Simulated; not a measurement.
# C2H4F2: geometry optimisation

The task is a geometry optimisation, for C2H4F2. SMILES: CC(F)F.

Program: the Python package of the program. Level of theory: PBE0/6-31G*. These are calculated values, not measurements.

**1. The structure**

Bond lengths: C1–C2 1.469 Å, C2–F3 1.325 Å, C2–F4 1.368 Å, C1–H5 1.077 Å, C1–H6 1.111 Å, C1–H7 1.133 Å, C2–H8 1.047 Å. Angles: C1–C2–F3 107.9°, C1–C2–F4 108.6°, C1–C2–H8 114.1°, F3–C2–F4 104.6°, F3–C2–H8 108.4°, F4–C2–H8 112.8°, C2–C1–H5 114.3°, C2–C1–H6 113.8°, C2–C1–H7 110.6°, H5–C1–H6 109.1°, H5–C1–H7 103.9°, H6–C1–H7 104.2°.

The script holds or builds the structure itself.

**2. The code**

The input, opt_c2h4f2.py:

```python
import itertools

import dft
from ase.data import atomic_numbers, covalent_radii
import numpy as np
from rdkit import Chem
from rdkit.Chem import AllChem

params = {
    "basis_set": "6-31G*",
    "xc": "pbe0",
}

rd = Chem.AddHs(Chem.MolFromSmiles("CC(F)F"))
AllChem.EmbedMolecule(rd, randomSeed=849)
AllChem.UFFOptimizeMolecule(rd)
system = dft.Crystal.molecule()
for atom, xyz in zip(rd.GetAtoms(), rd.GetConformer().GetPositions()):
    system = system.atom(atom.GetSymbol(), xyz.round(5).tolist())

job = system.calculation()
job = job.basis(gaussian=params["basis_set"])
job = job.functional(params["xc"])
symbols = [site.symbol for site in system.cartesian_sites]
start = np.array([site.position_ang for site in system.cartesian_sites], dtype=float)
rep = job.relax(force_tolerance=0.02, max_steps=100).run(threads=1).report
end = np.array(rep["positions_ang"])

for key in ("converged", "free_energy_ev", "reference_energy_ev", "n_frozen", "n_occupied", "n_virtual"):
    print(f"{key:22s} {rep[key]}")

radius = [covalent_radii[atomic_numbers[s]] for s in symbols]
span = lambda where, i, j: np.linalg.norm(where[i] - where[j])
bonded = [(i, j) for i, j in itertools.combinations(range(len(symbols)), 2) if min(span(start, i, j), span(end, i, j)) < 1.2 * (radius[i] + radius[j])]
print("pair        before    after (A)")
for i, j in bonded:
    print(f"{symbols[i]}{i}-{symbols[j]}{j}".ljust(10), f"{span(start, i, j):8.4f} {span(end, i, j):8.4f}")
for first, second in list(itertools.combinations(bonded, 2)):
    shared = set(first) & set(second)
    if shared and symbols[(j := shared.pop())] != "H":
        i, k = sorted((set(first) | set(second)) - {j})
        u, v = end[i] - end[j], end[k] - end[j]
        angle = np.degrees(np.arccos(np.clip(u @ v / np.linalg.norm(u) / np.linalg.norm(v), -1, 1)))
        print(f"final angle {symbols[i]}{i}-{symbols[j]}{j}-{symbols[k]}{k}: {angle:.2f} deg")
```

**3. The input behind the calls**

The package turns the script's settings into the engine's input:

```yaml
crystal:
  periodic: [false, false, false]
  atoms:
    - { symbol: C, position_ang: [0.77827, 0.05022, -0.06665] }
    - { symbol: C, position_ang: [-0.73223, -0.09552, 0.02609] }
    - { symbol: F, position_ang: [-1.34254, 1.05249, -0.44464] }
    - { symbol: F, position_ang: [-1.10207, -0.30271, 1.34226] }
    - { symbol: H, position_ang: [1.07717, 0.21388, -1.12356] }
    - { symbol: H, position_ang: [1.11445, 0.91487, 0.54387] }
    - { symbol: H, position_ang: [1.26988, -0.87217, 0.30845] }
    - { symbol: H, position_ang: [-1.06294, -0.96105, -0.58583] }
basis:
  gaussian:
    orbitals: "6-31G*"
hamiltonian:
  xc: pbe0
relax:
  f_tol: 0.02
  max_steps: 100
```

**4. Running it**

Launch:

```sh
> python opt_c2h4f2.py
```

**Question.** What results will this script give? Wanted: total energy; dipole moment; moves of the relaxation; energy gained; last largest force component.

**Answer**, as computed:

```
                    quantity          value
                total energy  -7565.2339 eV
               dipole moment         1.94 D
     moves of the relaxation              3
               energy gained       0.069 eV
last largest force component    0.0096 eV/Å
```

In words: After 3 moves the largest shift is 0.046 Å, of atom 8 (H). A measured dipole moment of C2H4F2 is 2.262 D (NIST CCCBDB Release 22 (SRD 101), experimental dipoles); the calculated 1.94 D misses it by -14.1 %. The end point is the stationary point reached from this start; no frequency run checks that it is a minimum, and the basis set is modest.

**Sources of the measured values.**

NIST CCCBDB Release 22 (SRD 101), experimental dipoles reports, for the gas of C2H4F2: dipole moment 2.262 D.

Cost: two timed runs behind this (inputs of 8 atoms) needed 11 s of wall time each, on one thread of Arm Neoverse V1. The hosts were shared, and the program was a development build.
